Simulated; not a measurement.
# NS+ (triplet): PBE0, B3LYP over a scan of the distance N1–S2, 6-31G

Aim: run NS+ (triplet) with these functionals over a scan of the distance N1–S2, and hold them against the top wave-function level at the same points.

The runs use an electronic-structure code, Gaussian basis; 6-31G, all electrons in the functionals.

To be run: PBE0, B3LYP, at 1.272 Å; 1.434 Å; 1.595 Å; 1.774 Å; 1.979 Å; 2.196 Å; 2.550 Å; 2.960 Å; 3.551 Å; 4.395 Å; 5.529 Å.

42 further runs of the same task are left out: 11 for a known fault of the program, 22 that didn't finish, 9 set aside as unsound or not needed. Runs told in other sessions of the task aren't counted.

## 1. The geometry

The geometry derives from a PBE0/def2-TZVP stationary point (not a proven minimum). One bond is set to the value named and the two fragments are kept rigid.

2 atoms, charge 1, spin multiplicity 3.

Atoms are counted from 1 here; the program's logs count them from 0.

Bond lengths: N1–S2 1.595 Å.

No dispersion term is added. B3LYP takes the VWN-RPA correlation.

The geometry shown and the zero of energy belong to the point 1.595 Å. The yardstick, FCI, and other wave-function levels (R restricted, U unrestricted, valence and pair active spaces) come from earlier runs.

## 2. PBE0, 1.272 Å

in.yaml

```yaml
crystal:
  periodic: [false, false, false]
  atoms:
    - {symbol: N, position_ang: [0.000000, 0.000000, 0.000000]}
    - {symbol: S, position_ang: [0.000000, 0.000000, 1.272000]}
basis:
  gaussian: {orbitals: 6-31G}
total_charge: 1
magnetization: {spin_polarized: true, initial_magnetization: 2}
hamiltonian: {xc: {name: PBE0}}
output: {orbitals: {seedname: orbitals}}
```

Run with:

```console
> dft run in.yaml --threads 1 --pin off --events-out ev --progress --plain --max-ram 2393MiB
```

Output:

```text
Functional definition: PBE0
  name "PBE0"
  cite "Adamo & Barone, J. Chem. Phys. 110, 6158 (1999) doi:10.1063/1.478522"
  cite "Perdew, Burke & Ernzerhof, Phys. Rev. Lett. 77, 3865 (1996) doi:10.1103/PhysRevLett.77.3865"
  parent pbe
  parameter a = 0.25
  parameter kappa = 0.804
  parameter beta = 0.06672455060314922
  exchange = (1 - a)*pbe_x(kappa = kappa, mu = beta*pi^2/3) + a*exact_x
  correlation = pbe_c(beta = beta)
272 factors; integrals over basis functions are off by at most 1.2e-4 eV
mean field evaluation 1: about -12283.0716 eV, gradient 5.7e1 eV
mean field evaluation 2: about -12257.0204 eV, gradient 8.2e1 eV
mean field evaluation 4: about -12298.0109 eV, gradient 2.5e0 eV
mean field evaluation 8: about -12298.1262 eV, gradient 6.9e-2 eV
mean field evaluation 16: about -12298.1264 eV, gradient 8.8e-6 eV
mean field -12298.12638221 eV, -451.9478085769 hartree, gradient 8.8e-6 eV, S^2 2.014742; 0 other end points of the search recorded, 0 dependent functions left out
reference -12298.12639639 eV, -451.9478090980 hartree; 12, 10 occupied and 10, 12 virtual orbitals, 272 factors
Total energy: -12298.12639639 eV, -451.9478090980 hartree
```

Wall time 0.57 s (1 thread of Arm Neoverse V1, shared host).

From the report: ⟨S²⟩ of the determinant 2.015 (pure triplet: 2.00).

Orbitals, density, ELF and potential are computed afterwards from the orbital file.

Frontier orbitals at PBE0/6-31G (alpha spin), with the share of their density that lies nearest to each atom:

| orbital | energy (eV) | lies on |
| --- | --- | --- |
| HOMO-1 | -22.35 | S2 56 %; N1 44 % |
| HOMO | -14.48 | S2 64 %; N1 36 % |
| LUMO | -11.82 | S2 62 %; N1 38 % |

ELF in a plane through or near 2 of the atoms.

Ten even steps from ' ' (0.00) to '@' (0.96):
```
                                                        
                                  ....                  
                                ::------::..            
                ......      ....++******==--..          
              ..::::::..    ..--**##%%##++==..          
            ::--++****--....--**%%@@@@@@##**::..        
            --==##%%%%##==--++##@@@@@@@@%%##==::        
            --==##@@@@@@##****####%%@@@@@@%%==::        
            ::==##%%####%%##==..::::::%%%%%%++--        
            ::--**==--..**##--::%%++..**%%%%++--        
            ::--**----::++##--::%%++..**%%%%++--        
            ::==##%%####%%##--..--::::%%%%%%++--        
            --==##@@@@@@##********%%@@@@@@%%==::        
            --==##%%%%##==--++##@@@@@@@@%%##==::        
            ::--++****--....--**@@@@@@@@##**::..        
              ..::::::..    ..--**%%%%##++==..          
                ......      ..::==******==--..          
                                ::------::..            
                                  ....                  
                                                        
```
The map spans 6.5 Å across and 5.2 Å up, centred on the molecule. Atoms in the plane (x, y in Å): N1 (-0.6, 0.0), S2 (0.6, 0.0).

On the surface of density 0.002 e/bohr³ the electrostatic potential runs from 6.33 V near N1 to 8.62 V near S2.

The spin density lies nearest to N1 68 %; S2 32 %.

## 3. PBE0, 1.434 Å

in.yaml: that of step 2 with these lines changed.

```diff
@@ -4,3 +4,3 @@
     - {symbol: N, position_ang: [0.000000, 0.000000, 0.000000]}
-    - {symbol: S, position_ang: [0.000000, 0.000000, 1.272000]}
+    - {symbol: S, position_ang: [0.000000, 0.000000, 1.434000]}
 basis:
```

Same command.

Output:

```text
Functional definition: PBE0
  name "PBE0"
  cite "Adamo & Barone, J. Chem. Phys. 110, 6158 (1999) doi:10.1063/1.478522"
  cite "Perdew, Burke & Ernzerhof, Phys. Rev. Lett. 77, 3865 (1996) doi:10.1103/PhysRevLett.77.3865"
  parent pbe
  parameter a = 0.25
  parameter kappa = 0.804
  parameter beta = 0.06672455060314922
  exchange = (1 - a)*pbe_x(kappa = kappa, mu = beta*pi^2/3) + a*exact_x
  correlation = pbe_c(beta = beta)
272 factors; integrals over basis functions are off by at most 1.4e-4 eV
mean field evaluation 1: about -12288.5462 eV, gradient 5.2e1 eV
mean field evaluation 2: about -12257.7815 eV, gradient 7.9e1 eV
mean field evaluation 4: about -12301.2133 eV, gradient 1.8e0 eV
mean field evaluation 8: about -12301.3035 eV, gradient 1.1e-1 eV
mean field evaluation 16: about -12301.3045 eV, gradient 8.9e-6 eV
mean field -12301.30450587 eV, -452.0646024672 hartree, gradient 9.1e-6 eV, S^2 2.041265; 2 other end points of the search recorded, 0 dependent functions left out
reference -12301.30451982 eV, -452.0646029797 hartree; 12, 10 occupied and 10, 12 virtual orbitals, 272 factors
Total energy: -12301.30451982 eV, -452.0646029797 hartree
```

Run time: 0.66 s. Hardware: 1 thread of Arm Neoverse V1, shared host.

From the report: ⟨S²⟩ of the determinant 2.041 (pure triplet: 2.00).

## 4. PBE0, 1.595 Å

in.yaml: that of step 3 with these lines changed.

```diff
@@ -4,3 +4,3 @@
     - {symbol: N, position_ang: [0.000000, 0.000000, 0.000000]}
-    - {symbol: S, position_ang: [0.000000, 0.000000, 1.434000]}
+    - {symbol: S, position_ang: [0.000000, 0.000000, 1.594600]}
 basis:
```

Launched as before.

Output, shortened:

```text
Functional definition: PBE0
  name "PBE0"
  cite "Adamo & Barone, J. Chem. Phys. 110, 6158 (1999) doi:10.1063/1.478522"
  cite "Perdew, Burke & Ernzerhof, Phys. Rev. Lett. 77, 3865 (1996) doi:10.1103/PhysRevLett.77.3865"
  parent pbe
[...]
272 factors; integrals over basis functions are off by at most 1.6e-4 eV
[...]
mean field -12302.49001673 eV, -452.1081691876 hartree, gradient 2.8e-5 eV, S^2 2.007718; 7 other end points of the search recorded, 0 dependent functions left out
reference -12302.49003102 eV, -452.1081697128 hartree; 12, 10 occupied and 10, 12 virtual orbitals, 272 factors
Total energy: -12302.49003102 eV, -452.1081697128 hartree
```

It took 1.8 s on 1 thread of Arm Neoverse V1, shared host.

From the report: ⟨S²⟩ of the determinant 2.008 (pure triplet: 2.00).

## 5. PBE0, 1.774 Å

in.yaml: that of step 4 with these lines changed.

```diff
@@ -4,3 +4,3 @@
     - {symbol: N, position_ang: [0.000000, 0.000000, 0.000000]}
-    - {symbol: S, position_ang: [0.000000, 0.000000, 1.594600]}
+    - {symbol: S, position_ang: [0.000000, 0.000000, 1.774000]}
 basis:
```

The command is unchanged.

Output, shortened:

```text
Functional definition: PBE0
  name "PBE0"
  cite "Adamo & Barone, J. Chem. Phys. 110, 6158 (1999) doi:10.1063/1.478522"
  cite "Perdew, Burke & Ernzerhof, Phys. Rev. Lett. 77, 3865 (1996) doi:10.1103/PhysRevLett.77.3865"
  parent pbe
[...]
272 factors; integrals over basis functions are off by at most 1.8e-4 eV
[...]
mean field -12302.83467036 eV, -452.1208349749 hartree, gradient 1.7e-5 eV, S^2 2.262383; 9 other end points of the search recorded, 0 dependent functions left out
reference -12302.83468420 eV, -452.1208354833 hartree; 12, 10 occupied and 10, 12 virtual orbitals, 272 factors
Total energy: -12302.83468420 eV, -452.1208354833 hartree
```

Run time: 2.6 s. Hardware: 1 thread of Arm Neoverse V1, shared host.

From the report: ⟨S²⟩ of the determinant 2.262 (pure triplet: 2.00).

From 1.595 Å: -33.3 kJ/mol.

Orbitals, density, ELF and potential are computed afterwards from the orbital file.

Frontier orbitals at PBE0/6-31G (alpha spin), with the share of their density that lies nearest to each atom:

| orbital | energy (eV) | lies on |
| --- | --- | --- |
| HOMO-1 | -19.10 | N1 66 %; S2 34 % |
| HOMO | -17.09 | S2 56 %; N1 44 % |
| LUMO | -13.61 | S2 66 %; N1 34 % |

ELF in a plane through or near 2 of the atoms.

Ten even steps from ' ' (0.00) to '@' (0.90):
```
                                                        
                                                        
                                  ......                
                ....            ::======--..            
              ..::::..        ..--++++++==::..          
          ..::==++++++::      --**%%%%%%**==--..        
          --==**%%%%%%**::..::**%%@@@@@@%%**++::        
        ..==**%%@@@@@@%%++--==##****##@@@@%%**--        
        ::**##@@@@%%####%%****==::::::**@@@@##==        
        --**%%@@@@++::::%%%%##--**@@**==@@@@%%==..      
        --**%%@@@@++==::%%%%##--**@@**==@@@@%%==..      
        ::**##@@@@%%**##%%****==::--::++@@@@##==        
        ..==**%%@@@@@@%%++--==##**++##@@@@%%**--        
          --==**%%%%%%**::..::**%%@@@@@@%%**++::        
          ..::==++++++::      --**%%%%%%**==--..        
              ..::::..        ..--++++++==::..          
                ....            ::======--..            
                                  ......                
                                                        
                                                        
```
The map spans 7.0 Å across and 5.2 Å up, centred on the molecule. Atoms in the plane (x, y in Å): N1 (-0.9, 0.0), S2 (0.9, 0.0).

On the surface of density 0.002 e/bohr³ the electrostatic potential runs from 4.80 V near N1 to 8.72 V near S2.

The spin density lies nearest to N1 61 %; S2 39 %.

## 6. PBE0, 1.979 Å

in.yaml: that of step 5 with these lines changed.

```diff
@@ -4,3 +4,3 @@
     - {symbol: N, position_ang: [0.000000, 0.000000, 0.000000]}
-    - {symbol: S, position_ang: [0.000000, 0.000000, 1.774000]}
+    - {symbol: S, position_ang: [0.000000, 0.000000, 1.979000]}
 basis:
```

Same command.

Output, shortened:

```text
Functional definition: PBE0
  name "PBE0"
  cite "Adamo & Barone, J. Chem. Phys. 110, 6158 (1999) doi:10.1063/1.478522"
  cite "Perdew, Burke & Ernzerhof, Phys. Rev. Lett. 77, 3865 (1996) doi:10.1103/PhysRevLett.77.3865"
  parent pbe
[...]
272 factors; integrals over basis functions are off by at most 1.8e-4 eV
[...]
mean field -12302.62257357 eV, -452.1130405615 hartree, gradient 6.1e-6 eV, S^2 2.690220; 9 other end points of the search recorded, 0 dependent functions left out
reference -12302.62258705 eV, -452.1130410569 hartree; 12, 10 occupied and 10, 12 virtual orbitals, 272 factors
Total energy: -12302.62258705 eV, -452.1130410569 hartree
```

Wall time 2.7 s (1 thread of Arm Neoverse V1, shared host).

From the report: ⟨S²⟩ of the determinant 2.690 (pure triplet: 2.00). The determinant of PBE0 (⟨S²⟩ 2.69) is far from a pure spin state, so its energy mixes those of several spin states; that is harmless only where they are near-degenerate.

From 1.595 Å: -12.8 kJ/mol.

## 7. PBE0, 2.196 Å

in.yaml: that of step 6 with these lines changed.

```diff
@@ -4,3 +4,3 @@
     - {symbol: N, position_ang: [0.000000, 0.000000, 0.000000]}
-    - {symbol: S, position_ang: [0.000000, 0.000000, 1.979000]}
+    - {symbol: S, position_ang: [0.000000, 0.000000, 2.196000]}
 basis:
```

The command is unchanged.

Output, shortened:

```text
Functional definition: PBE0
  name "PBE0"
  cite "Adamo & Barone, J. Chem. Phys. 110, 6158 (1999) doi:10.1063/1.478522"
  cite "Perdew, Burke & Ernzerhof, Phys. Rev. Lett. 77, 3865 (1996) doi:10.1103/PhysRevLett.77.3865"
  parent pbe
[...]
272 factors; integrals over basis functions are off by at most 1.9e-4 eV
[...]
mean field -12302.25172372 eV, -452.0994120810 hartree, gradient 2.8e-5 eV, S^2 3.026336; 9 other end points of the search recorded, 0 dependent functions left out
reference -12302.25173720 eV, -452.0994125762 hartree; 12, 10 occupied and 10, 12 virtual orbitals, 272 factors
Total energy: -12302.25173720 eV, -452.0994125762 hartree
```

It took 2.8 s on 1 thread of Arm Neoverse V1, shared host.

From the report: ⟨S²⟩ of the determinant 3.026 (pure triplet: 2.00). The determinant of PBE0 (⟨S²⟩ 3.03) is far from a pure spin state, so its energy mixes those of several spin states; that is harmless only where they are near-degenerate.

From 1.595 Å: +23.0 kJ/mol.

Orbitals, density, ELF and potential are computed afterwards from the orbital file.

Frontier orbitals at PBE0/6-31G (alpha spin), with the share of their density that lies nearest to each atom:

| orbital | energy (eV) | lies on |
| --- | --- | --- |
| HOMO | -17.27 | S2 61 %; N1 39 % |
| LUMO | -13.37 | S2 93 %; N1 7 % |

ELF in a plane through or near 2 of the atoms.

Values, 10 rows by 14 columns:
```
0.00 0.00 0.00 0.00 0.00 0.00 0.00 0.00 0.00 0.00 0.00 0.00 0.00 0.00
0.00 0.00 0.00 0.00 0.01 0.01 0.00 0.01 0.08 0.12 0.08 0.02 0.00 0.00
0.00 0.00 0.00 0.07 0.19 0.15 0.04 0.07 0.35 0.46 0.38 0.14 0.02 0.00
0.00 0.00 0.06 0.39 0.72 0.69 0.29 0.36 0.78 0.83 0.81 0.51 0.15 0.01
0.00 0.01 0.16 0.64 0.81 0.68 0.69 0.67 0.26 0.21 0.80 0.76 0.34 0.02
0.00 0.02 0.18 0.67 0.49 0.22 0.74 0.73 0.51 0.78 0.70 0.79 0.38 0.02
0.00 0.01 0.11 0.55 0.85 0.84 0.52 0.54 0.67 0.53 0.87 0.66 0.26 0.01
0.00 0.00 0.02 0.21 0.46 0.41 0.12 0.18 0.60 0.71 0.63 0.31 0.07 0.00
0.00 0.00 0.00 0.03 0.10 0.07 0.02 0.04 0.24 0.33 0.26 0.08 0.01 0.00
0.00 0.00 0.00 0.00 0.00 0.00 0.00 0.00 0.02 0.02 0.01 0.00 0.00 0.00
```
The map spans 7.4 Å across and 5.2 Å up, centred on the molecule. Atoms in the plane (x, y in Å): N1 (-1.1, 0.0), S2 (1.1, 0.0).

On the surface of density 0.002 e/bohr³ the electrostatic potential runs from 5.20 V near N1 to 7.96 V near S2.

The spin density lies nearest to N1 62 %; S2 38 % (both signs).

## 8. PBE0, 2.550 Å

in.yaml

```yaml
crystal:
  periodic: [false, false, false]
  atoms:
    - {symbol: N, position_ang: [0.000000, 0.000000, 0.000000]}
    - {symbol: S, position_ang: [0.000000, 0.000000, 2.550000]}
basis:
  gaussian: {orbitals: 6-31G}
total_charge: 1
magnetization: {spin_polarized: true, initial_magnetization: 2}
hamiltonian: {xc: {name: PBE0}}
output: {forces: true, orbitals: {seedname: orbitals}}
```

The command is unchanged.

Output, shortened:

```text
Functional definition: PBE0
  name "PBE0"
  cite "Adamo & Barone, J. Chem. Phys. 110, 6158 (1999) doi:10.1063/1.478522"
  cite "Perdew, Burke & Ernzerhof, Phys. Rev. Lett. 77, 3865 (1996) doi:10.1103/PhysRevLett.77.3865"
  parent pbe
[...]
272 factors; integrals over basis functions are off by at most 1.9e-4 eV
[...]
mean field -12301.78120369 eV, -452.0821207889 hartree, gradient 2.3e-5 eV, S^2 3.470043; 12 other end points of the search recorded, 0 dependent functions left out
[...]
reference -12301.78121805 eV, -452.0821213164 hartree; 12, 10 occupied and 10, 12 virtual orbitals, 272 factors
Total energy: -12301.78121805 eV, -452.0821213164 hartree
Atom 0 at     0.000000     0.000000     0.000000 Å, force    -0.000000    -0.000000     1.047789 eV/Å
Atom 1 at     0.000000     0.000000     2.550000 Å, force     0.000000     0.000000    -1.047789 eV/Å
Dipole moment:    -0.000000    -0.000000     0.153354 e Å
```

Run time: 4.4 s. Hardware: 1 thread of Arm Neoverse V1, shared host.

From the report: ⟨S²⟩ of the determinant 3.470 (pure triplet: 2.00). The determinant of PBE0 (⟨S²⟩ 3.47) is far from a pure spin state, so its energy mixes those of several spin states; that is harmless only where they are near-degenerate.

From 1.595 Å: +68.4 kJ/mol.

## 9. PBE0, 2.960 Å

in.yaml

```yaml
crystal:
  periodic: [false, false, false]
  atoms:
    - {symbol: N, position_ang: [0.000000, 0.000000, 0.000000]}
    - {symbol: S, position_ang: [0.000000, 0.000000, 2.960000]}
basis:
  gaussian: {orbitals: 6-31G}
total_charge: 1
magnetization: {spin_polarized: true, initial_magnetization: 2}
hamiltonian: {xc: {name: PBE0}}
output: {orbitals: {seedname: orbitals}}
```

The command is unchanged.

Output, shortened:

```text
Functional definition: PBE0
  name "PBE0"
  cite "Adamo & Barone, J. Chem. Phys. 110, 6158 (1999) doi:10.1063/1.478522"
  cite "Perdew, Burke & Ernzerhof, Phys. Rev. Lett. 77, 3865 (1996) doi:10.1103/PhysRevLett.77.3865"
  parent pbe
[...]
272 factors; integrals over basis functions are off by at most 2.0e-4 eV
[...]
mean field -12301.44016853 eV, -452.0695879779 hartree, gradient 7.7e-6 eV, S^2 3.697801; 17 other end points of the search recorded, 0 dependent functions left out
reference -12301.44018363 eV, -452.0695885326 hartree; 12, 10 occupied and 10, 12 virtual orbitals, 272 factors
Total energy: -12301.44018363 eV, -452.0695885326 hartree
```

Run time: 4.1 s. Hardware: 1 thread of Arm Neoverse V1, shared host.

From the report: ⟨S²⟩ of the determinant 3.698 (pure triplet: 2.00). The determinant of PBE0 (⟨S²⟩ 3.70) is far from a pure spin state, so its energy mixes those of several spin states; that is harmless only where they are near-degenerate.

From 1.595 Å: +101.3 kJ/mol.

Orbitals, density, ELF and potential are computed afterwards from the orbital file.

Frontier orbitals at PBE0/6-31G (alpha spin), with the share of their density that lies nearest to each atom:

| orbital | energy (eV) | lies on |
| --- | --- | --- |
| HOMO-1 | -16.55 | N1 98 % |
| HOMO | -16.46 | N1 81 %; S2 19 % |
| LUMO | -13.12 | S2 99 % |

ELF in a plane through or near 2 of the atoms.

Ten even steps from ' ' (0.00) to '@' (0.87):
```
                                                        
                                                        
                                    ....                
              ......            ..::----::....          
            ..::--::..        ..--========--..          
          ..--++****==::      --++########++==::        
        ..::++%%%%%%##++::  ..++%%@@@@@@@@%%**==..      
        ..==##@@@@@@@@##--..::%%@@@@####@@@@%%**--..    
        ::++##@@####@@%%==..==@@@@++::::--@@@@##==..    
        ::++%%**--..##%%++..==@@%%--##@@::@@@@##==..    
        ::++%%++++..##%%++..==@@%%==##@@::@@@@##==..    
        ::++##@@**##@@%%==..==@@@@==--::--@@@@##==..    
        ..==##@@@@@@@@##--..::##@@%%****%%@@%%++--..    
        ..::++%%%%%%##++::  ..++%%@@@@@@@@%%**==..      
          ..--++****==::      --++########++==::        
            ..::::::..        ..--========::..          
              ......            ..::----::....          
                                    ....                
                                                        
                                                        
```
The map spans 8.2 Å across and 5.2 Å up, centred on the molecule. Atoms in the plane (x, y in Å): N1 (-1.5, 0.0), S2 (1.5, 0.0).

On the surface of density 0.002 e/bohr³ the electrostatic potential runs from 4.77 V near N1 to 7.58 V near S2.

The spin density lies nearest to N1 62 %; S2 38 % (beta excess).

## 10. PBE0, 3.551 Å

in.yaml: that of step 9 with these lines changed.

```diff
@@ -4,3 +4,3 @@
     - {symbol: N, position_ang: [0.000000, 0.000000, 0.000000]}
-    - {symbol: S, position_ang: [0.000000, 0.000000, 2.960000]}
+    - {symbol: S, position_ang: [0.000000, 0.000000, 3.551000]}
 basis:
```

Same command.

Output, shortened:

```text
Functional definition: PBE0
  name "PBE0"
  cite "Adamo & Barone, J. Chem. Phys. 110, 6158 (1999) doi:10.1063/1.478522"
  cite "Perdew, Burke & Ernzerhof, Phys. Rev. Lett. 77, 3865 (1996) doi:10.1103/PhysRevLett.77.3865"
  parent pbe
[...]
272 factors; integrals over basis functions are off by at most 2.5e-4 eV
[...]
mean field -12301.17621892 eV, -452.0598880088 hartree, gradient 2.4e-6 eV, S^2 3.806617; 16 other end points of the search recorded, 0 dependent functions left out
reference -12301.17623425 eV, -452.0598885720 hartree; 12, 10 occupied and 10, 12 virtual orbitals, 272 factors
Total energy: -12301.17623425 eV, -452.0598885720 hartree
```

It took 4.4 s on 1 thread of Arm Neoverse V1, shared host.

From the report: ⟨S²⟩ of the determinant 3.807 (pure triplet: 2.00). The determinant of PBE0 (⟨S²⟩ 3.81) is far from a pure spin state, so its energy mixes those of several spin states; that is harmless only where they are near-degenerate.

From 1.595 Å: +126.8 kJ/mol.

## 11. PBE0, 4.395 Å

in.yaml: that of step 10 with these lines changed.

```diff
@@ -4,3 +4,3 @@
     - {symbol: N, position_ang: [0.000000, 0.000000, 0.000000]}
-    - {symbol: S, position_ang: [0.000000, 0.000000, 3.551000]}
+    - {symbol: S, position_ang: [0.000000, 0.000000, 4.395000]}
 basis:
```

The command is unchanged.

Output, shortened:

```text
Functional definition: PBE0
  name "PBE0"
  cite "Adamo & Barone, J. Chem. Phys. 110, 6158 (1999) doi:10.1063/1.478522"
  cite "Perdew, Burke & Ernzerhof, Phys. Rev. Lett. 77, 3865 (1996) doi:10.1103/PhysRevLett.77.3865"
  parent pbe
[...]
272 factors; integrals over basis functions are off by at most 3.1e-4 eV
[...]
mean field -12301.05617127 eV, -452.0554763389 hartree, gradient 8.5e-7 eV, S^2 3.831077; 17 other end points of the search recorded, 0 dependent functions left out
reference -12301.05618781 eV, -452.0554769468 hartree; 12, 10 occupied and 10, 12 virtual orbitals, 272 factors
Total energy: -12301.05618781 eV, -452.0554769468 hartree
```

Wall time 6 s (1 thread of Arm Neoverse V1, shared host).

From the report: ⟨S²⟩ of the determinant 3.831 (pure triplet: 2.00). The determinant of PBE0 (⟨S²⟩ 3.83) is far from a pure spin state, so its energy mixes those of several spin states; that is harmless only where they are near-degenerate.

From 1.595 Å: +138.3 kJ/mol.

[end of part 1 of 2]
